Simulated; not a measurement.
In plane-wave PAW HSE06, SiC in the 4H polytype structure (P6_3mc) relaxes to a = 3.073 Å, c = 10.056 Å. Si on 2b has 4 nearest neighbours from 1.88 Å (tetrahedral); Si on 2a has 4 nearest neighbours from 1.88 Å (tetrahedral); C on 2b has 4 nearest neighbours from 1.88 Å (tetrahedral); C on 2a has 4 nearest neighbours from 1.88 Å (tetrahedral).

The Kohn–Sham gap is 3.15 eV (indirect). The valence maximum lies at Γ and the conduction minimum at M (3 equivalent valleys).

The bulk modulus is 2330 kbar. Bader charges are Si +2.86 to +2.87, C -2.87 to -2.86 e.

Measured, for comparison: gap (eV) 3.26 [temperature not stated; as given in Daiki Deguchi, Kazunori Sato, Hiori Kino et al., Japanese Journal of Applied Physics (2016), arXiv:1512.06930] against 3.15. The calculation is for a static lattice.

The HSE06 relaxation kept the symmetry of its start. The hybrid was solved on a coarse mesh, the path and, where they were found, the r²SCAN edge points; its band edges are the extreme levels among these.

Potentials: the later of the program's two PAW sets.
